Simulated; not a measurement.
# C₃H₆FN: single points with varied inputs, part 2 of 2

Gaussian basis; the settings change from run to run. Earlier steps stand in the parts before.

## Step 9: B97/aug-pcseg-2

Set apart from the defaults: atoms shaken by 0.03 Å, density fitting with def2-universal-jkfit.

in.yaml

```yaml
crystal:
  periodic: [false, false, false]
  atoms:
    - {symbol: C, position_ang: [-1.381353, 1.289313, 0.258484]}
    - {symbol: N, position_ang: [-0.896192, 0.360709, -0.500617]}
    - {symbol: C, position_ang: [0.476295, 0.037119, -0.486320]}
    - {symbol: C, position_ang: [0.750691, -1.357812, 0.139933]}
    - {symbol: F, position_ang: [1.195211, 0.925503, 0.436402]}
    - {symbol: H, position_ang: [-2.423092, 1.474331, 0.132117]}
    - {symbol: H, position_ang: [-0.802324, 1.972699, 0.819867]}
    - {symbol: H, position_ang: [0.856077, 0.222500, -1.415980]}
    - {symbol: H, position_ang: [0.311840, -1.465557, 1.145624]}
    - {symbol: H, position_ang: [1.797160, -1.503064, 0.051306]}
    - {symbol: H, position_ang: [0.242298, -2.059887, -0.537611]}
basis:
  gaussian: {orbitals: aug-pcseg-2, fitting: {mean_field: def2-universal-jkfit}}
hamiltonian: {xc: {name: B97}}
output: {forces: true}
```

Launch:

```console
dft run in.yaml --threads 4 --pin off --events-out ev --progress --plain --max-ram 10444MiB
```

What it wrote, cut to the lines that bear on the results:

```text
Functional definition: B97
  name "B97"
  cite "Becke, J. Chem. Phys. 107, 8554 (1997) doi:10.1063/1.475007"
[...]
      + integral(e_c_pw_opposite_spin*poly(b97_u_opposite, cos0, cos1, cos2))
487 factors; integrals over basis functions are off by at most 1.0e0 eV
[...]
mean field -7415.22566864 eV, -272.5045171021 hartree, gradient 8.3e-5 eV, S^2 0.000000; 0 other end points of the search recorded, 0 dependent functions left out
[...]
reference -7415.22570754 eV, -272.5045185315 hartree; 20, 20 occupied and 348, 348 virtual orbitals, 487 factors
Total energy: -7415.22570754 eV, -272.5045185315 hartree
Atom 0 at    -1.381353     1.289313     0.258484 Å, force     0.563357    -1.639568    -2.406232 eV/Å
Atom 1 at    -0.896192     0.360709    -0.500617 Å, force    -0.946193     0.810785     1.068537 eV/Å
Atom 2 at     0.476295     0.037119    -0.486320 Å, force    -0.779589     0.051095     4.946396 eV/Å
Atom 3 at     0.750691    -1.357812     0.139933 Å, force    -1.715408     0.468827    -1.682393 eV/Å
Atom 4 at     1.195211     0.925503     0.436402 Å, force     0.003586    -0.110470    -0.856298 eV/Å
Atom 5 at    -2.423092     1.474331     0.132117 Å, force    -0.836115     0.103966     0.209134 eV/Å
Atom 6 at    -0.802324     1.972699     0.819867 Å, force     0.725258     0.451880     0.877073 eV/Å
Atom 7 at     0.856077     0.222500    -1.415980 Å, force     1.343333     0.180591    -2.515419 eV/Å
Atom 8 at     0.311840    -1.465557     1.145624 Å, force     0.453750     0.288994    -0.393059 eV/Å
Atom 9 at     1.797160    -1.503064     0.051306 Å, force     1.017683    -0.402499     0.444287 eV/Å
Atom 10 at     0.242298    -2.059887    -0.537611 Å, force     0.170337    -0.203602     0.307972 eV/Å
Dipole moment:    -0.089153    -0.059382    -0.030567 e Å
```

Run time: 4 s. Hardware: 4 threads of Intel Xeon 6975P-C, shared host; peak memory 0.7 GiB.

Largest force 5.008 eV/Å, dipole 0.54 D.

## Step 10: B2GP-PLYP/def2-TZVPD

This run has high accuracy, the search for lower states set to full.

in.yaml

```yaml
crystal:
  periodic: [false, false, false]
  atoms:
    - {symbol: C, position_ang: [-1.392334, 1.300575, 0.198923]}
    - {symbol: N, position_ang: [-0.908213, 0.349564, -0.469124]}
    - {symbol: C, position_ang: [0.482906, 0.068471, -0.408619]}
    - {symbol: C, position_ang: [0.723925, -1.334625, 0.090968]}
    - {symbol: F, position_ang: [1.192560, 0.951504, 0.406881]}
    - {symbol: H, position_ang: [-2.463571, 1.485404, 0.135355]}
    - {symbol: H, position_ang: [-0.795413, 1.953888, 0.839053]}
    - {symbol: H, position_ang: [0.886553, 0.203386, -1.418602]}
    - {symbol: H, position_ang: [0.328893, -1.437169, 1.103383]}
    - {symbol: H, position_ang: [1.792882, -1.548440, 0.099578]}
    - {symbol: H, position_ang: [0.217211, -2.049658, -0.557197]}
basis:
  gaussian: {orbitals: def2-TZVPD}
hamiltonian: {xc: {name: B2GP-PLYP}}
accuracy: high
scf: {lower_state_search: full}
output: {forces: true}
```

The command is unchanged.

What it wrote, cut to the lines that bear on the results:

```text
Functional definition: B2GP-PLYP
  name "B2GP-PLYP"
  cite "Karton, Tarnopolsky, Lamère, Schatz & Martin, J. Phys. Chem. A 112, 12868 (2008) doi:10.1021/jp801805p"
  cite "Becke, Phys. Rev. A 38, 3098 (1988) doi:10.1103/PhysRevA.38.3098"
  cite "Lee, Yang & Parr, Phys. Rev. B 37, 785 (1988) doi:10.1103/PhysRevB.37.785"
[...]
4037 factors; integrals over basis functions are off by at most 4.1e-9 eV
[...]
mean field -7400.54614133 eV, -271.9650544237 hartree, gradient 3.5e-8 eV, S^2 0.000000; 0 other end points of the search recorded, 0 dependent functions left out
5 core orbitals not correlated: weight in the atoms' cores, before any rotation towards them, 1.000 or more for the frozen orbitals, at most 0.000 for the correlated occupied ones
reference -7400.54616285 eV, -271.9650552144 hartree; 15, 15 occupied and 222, 222 virtual orbitals, 4037 factors
[...]
Atom 1 at    -0.908213     0.349564    -0.469124 Å, force    -0.044504    -0.194440    -0.154020 eV/Å
Atom 2 at     0.482906     0.068471    -0.408619 Å, force     0.151679    -0.161090    -0.340719 eV/Å
Atom 3 at     0.723925    -1.334625     0.090968 Å, force     0.023732    -0.129243     0.068251 eV/Å
Atom 4 at     1.192560     0.951504     0.406881 Å, force     0.075992     0.123878     0.122271 eV/Å
Atom 5 at    -2.463571     1.485404     0.135355 Å, force     0.151512    -0.023029     0.011705 eV/Å
Atom 6 at    -0.795413     1.953888     0.839053 Å, force    -0.077148    -0.086645    -0.084472 eV/Å
Atom 7 at     0.886553     0.203386    -1.418602 Å, force    -0.047164    -0.004807     0.153212 eV/Å
Atom 8 at     0.328893    -1.437169     1.103383 Å, force     0.038621     0.010570    -0.091809 eV/Å
Atom 9 at     1.792882    -1.548440     0.099578 Å, force    -0.101571     0.019218     0.001858 eV/Å
Atom 10 at     0.217211    -2.049658    -0.557197 Å, force     0.050802     0.072868     0.058164 eV/Å
Dipole moment:    -0.060883    -0.040591     0.019517 e Å
```

Wall time 23 s (4 threads of Intel Xeon 6975P-C, shared host); peak memory 1.7 GiB.

Largest force 0.503 eV/Å, dipole 0.36 D.

## Step 11: The runs in one table

```tsv
level	charge	multiplicity	geometry	functions	energy (eV)	time
RPBE/6-31G	0	1	shaken	57	-7412.722	0.5 s
PBE-QIDH/6-31++G**	1	2	relaxed	131	-7394.146	3.2 s
SPW92/def2-mTZVP	0	1	shaken	113	-7355.902	0.3 s
B97M-V/aug-cc-pVTZ	0	1	relaxed	368	-7416.802	6.5 s
BLYP/aug-cc-pVDZ	1	2	relaxed	169	-7403.667	4.3 s
PBEsol/def2-TZVPD	0	1	shaken	242	-7385.710	1 s
PBE0-DH/aug-pcseg-2	0	1	relaxed	368	-7409.817	20 s
B97/aug-pcseg-2	0	1	shaken	368	-7415.226	4 s
B2GP-PLYP/def2-TZVPD	0	1	relaxed	242	-7411.135	23 s
```

## Step 12: Summary of results

This closing draws on all 2 parts.

```
                                         quantity                       value
                                             runs                           9
                                         quickest     SPW92/def2-mTZVP, 0.3 s
                                          slowest  B2GP-PLYP/def2-TZVPD, 23 s
spread of total energies, same state and geometry                      7.0 eV
                  dipole, same state and geometry              0.36 to 0.37 D
```

**Reading.** Run time spans a factor of 77, from SPW92/def2-mTZVP to B2GP-PLYP/def2-TZVPD. The jobs differ in tasks and options as well as level. Total energies at one charge and spin differ by 7 eV between levels, so only differences within one level mean anything. At the PBE0-D4/def2-TZVP geometry and in the same state, the sound runs without point charges leave forces up to 0.50 eV/Å (B2GP-PLYP/def2-TZVPD), against 11.4 eV/Å where the atoms were moved. At that geometry and state the dipole changes by 2 % between the lowest and highest value.
